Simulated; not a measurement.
## Data sheet: Bi (DFT)

Bi:
```yaml
crystal:
  lattice:
    - [2.29123, 1.32284, 4.05520]
    - [-2.29123, 1.32284, 4.05520]
    - [0.00000, -2.64569, 4.05520]
  atoms:
    - { symbol: Bi, position: [0.23364, 0.23364, 0.23364] }
    - { symbol: Bi, position: [0.76636, 0.76636, 0.76636] }
```

Space group R-3m (No. 166), A7 (α-As type); conventional cell a = b = 4.582 Å, c = 12.166 Å, α = β = 90.00°, γ = 120.00°.

Method: DFT-PBE with PAW potentials. The cell and atoms are relaxed at this level. Other levels are named where they apply.

**Cell and energy**

| Quantity | Value |
|---|---|
| Volume per atom | 36.87 Å³ |
| Density | 9.41 g/cm³ |

**Electronic structure**

| Property | Value |
|---|---|
| Electronic character | no gap, with almost no states at the Fermi level (zero-gap or semimetallic) |
| Density of states at the Fermi level | 0.02 states/eV per atom (mean over ±0.08 eV) |

**Mechanics**

| Item | Value |
|---|---|
| Bulk modulus (Birch–Murnaghan fit) | 259 kbar |
| Pressure derivative B′ | 8.4 |
| Elastic constants (relaxed ions, GPa) | C11 = 62.6, C12 = 25.2, C13 = 19.7, C14 = -4.5, C33 = 27.9, C44 = 7.3 |
| Mechanical stability | stable (all eigenvalues of C positive) |
| Hill bulk and shear moduli | 28.6 and 10.8 GPa |
| Young's modulus | 28.7 GPa |
| Poisson's ratio | 0.33 |
| Debye temperature from the elastic constants | 107 K |

Measured values beside these (the calculation is for a static lattice, so differences also hold thermal and zero-point effects unless the basis says static lattice):

| quantity | measured | PBE | basis and source |
|---|---|---|---|
| V (Å³/atom) | 35.13 | 36.87 | static lattice; 0 K; as given in K. Lejaeghere, V. Van Speybroeck, G. Van Oost et al., Critical reviews in solid state and materials sciences (2013), arXiv:1204.2733 |
| B₀ (GPa) | 32.1 | 25.9 | static lattice; 0 K; as given in K. Lejaeghere, V. Van Speybroeck, G. Van Oost et al., Critical reviews in solid state and materials sciences (2013), arXiv:1204.2733 |
| C11 (GPa) | 69.3 | 62.6 | 0 K or low temperature; 4 K; as given in B. Arnaud, S. Lebègue, G. Raffy, Physical review. B. (2016), arXiv:1602.08959 |
| C12 (GPa) | 24.5 | 25.2 | 0 K or low temperature; 4 K; as given in B. Arnaud, S. Lebègue, G. Raffy, Physical review. B. (2016), arXiv:1602.08959 |
| C13 (GPa) | 25.4 | 19.7 | 0 K or low temperature; 4 K; as given in B. Arnaud, S. Lebègue, G. Raffy, Physical review. B. (2016), arXiv:1602.08959 |
| C33 (GPa) | 40.4 | 27.9 | 0 K or low temperature; 4 K; as given in B. Arnaud, S. Lebègue, G. Raffy, Physical review. B. (2016), arXiv:1602.08959 |
| C44 (GPa) | 13.5 | 7.3 | 0 K or low temperature; 4 K; as given in B. Arnaud, S. Lebègue, G. Raffy, Physical review. B. (2016), arXiv:1602.08959 |

Symmetry was held in the PBE relaxation. As this level gives no gap, shear constants depend on the k-mesh and smearing (Fermi–Dirac, 0.1 eV here). Axis ratios of metals converge slowly with the k-mesh, so a and c are less sure than the volume. Scalar-relativistic: spin–orbit coupling is off unless named, which matters more the heavier the elements.

Potentials: the later of the program's two PAW sets.
